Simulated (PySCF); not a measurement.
# wB97M-V/def2-TZVPPD run of HCl (hydrogen chloride)

Aim: the vertical ionisation energy of HCl (hydrogen chloride) at wB97M-V/def2-TZVPPD, from 2 runs. The job is set up through a Python script.

The results are computed with PySCF 2.14.0.

4 further runs of the same task are left out: 4 set aside as unsound or not needed. Runs told in other sessions of the task aren't counted.

**What was measured.**

NIST CCCBDB; in doubt, as an older value, an estimate or one at odds with other calculations quotes, for the gas: dipole moment 1.08 D.

How close the calculation comes is told below.

## (1) The molecule

HCl: 2 atoms, total charge 0, spin state singlet. As SMILES, `Cl`. Geometry: relaxed at PBE0-D4/def2-TZVP.

Bond lengths: Cl1–H2 1.279 Å.

## (2) A single-point energy at wB97M-V/def2-TZVPPD

File input.py:

```python
from pyscf import gto, dft

mol = gto.M(
    atom='''
Cl     0.546000    -0.178500     0.280800
H     -0.546000     0.178500    -0.280800
''',
    verbose=3,
    charge=0,
    spin=0,
    max_memory=1860,
    basis='def2-tzvppd',
)

myscf = dft.RKS(mol)
myscf.xc = 'wb97m-v'
myscf.conv_tol = 1e-10
myscf.grids.level = 5
myscf.nlcgrids.level = 1
myscf.kernel()
if not myscf.converged:
    myscf = myscf.newton().run(myscf.mo_coeff, myscf.mo_occ)

energy = myscf.e_tot
print('E = %.10f Eh' % energy)
```

Started as:

```
$ OMP_NUM_THREADS=1 python input.py
```

The log of the run:

```text
converged SCF energy = -460.791688759795
E = -460.7916887598 Eh
```

Wall time 11 s (1 thread of Arm Neoverse V1, shared host); peak memory 0.35 GiB.

## (3) The doublet cation, same level

File job.py:

```python
from pyscf import gto, dft

mol = gto.M(
    atom='''
Cl     1.031790    -0.337316     0.530635
H     -1.031790     0.337316    -0.530635
''',
    basis='def2-tzvppd',
    spin=1,
    verbose=3,
    max_memory=1860,
    charge=1,
    unit='bohr',
)

ks = dft.UKS(mol, xc='wb97m-v')
ks.grids.level = 5
ks.nlcgrids.level = 1
ks.conv_tol = 1e-10
ks.kernel()
if not ks.converged:
    ks = ks.newton().run(ks.mo_coeff, ks.mo_occ)

energy = ks.e_tot
print('E(%s) = %.9f' % ('WB97M-V', energy))
```

Started as:

```
$ OMP_NUM_THREADS=1 python job.py
```

The log of the run:

```text
WARN: HOMO -0.430546750751349 >= LUMO -0.43054675075135

converged SCF energy = -460.323420378682  <S^2> = 0.75249184  2S+1 = 2.0024903
E(WB97M-V) = -460.323420379
```

It took 16 s on 1 thread of Arm Neoverse V1, shared host; peak memory 0.36 GiB.

## (4) Summary of results

At wB97M-V/def2-TZVPPD:

| quantity | value |
| --- | --- |
| singlet HCl: total energy | -460.79169 Eh |
| singlet HCl: dipole moment | 1.10 D |
| singlet HCl: HOMO energy | -11.85 eV |
| singlet HCl: LUMO energy | 1.08 eV |
| singlet HCl: HOMO–LUMO gap | 12.93 eV |
| doublet cation: total energy | -460.32342 Eh |
| doublet cation: HOMO energy (highest over α and β) | -21.77 eV |
| doublet cation: LUMO energy (lowest over α and β) | -13.59 eV |
| doublet cation: ⟨S²⟩ | 0.752 |
| vertical ionisation energy (to the doublet cation) | 12.742 eV |

In words: The vertical ionisation energy comes to 12.74 eV (294 kcal/mol). The negative HOMO energy of the first species, 11.85 eV, lies 0.89 eV below that difference. At wB97M-V/def2-TZVPPD: The measured dipole moment is 1.08 D (NIST CCCBDB; in doubt, as an older value, an estimate or one at odds with other calculations); the computed value is 0.02 D (2.0 %) too high.
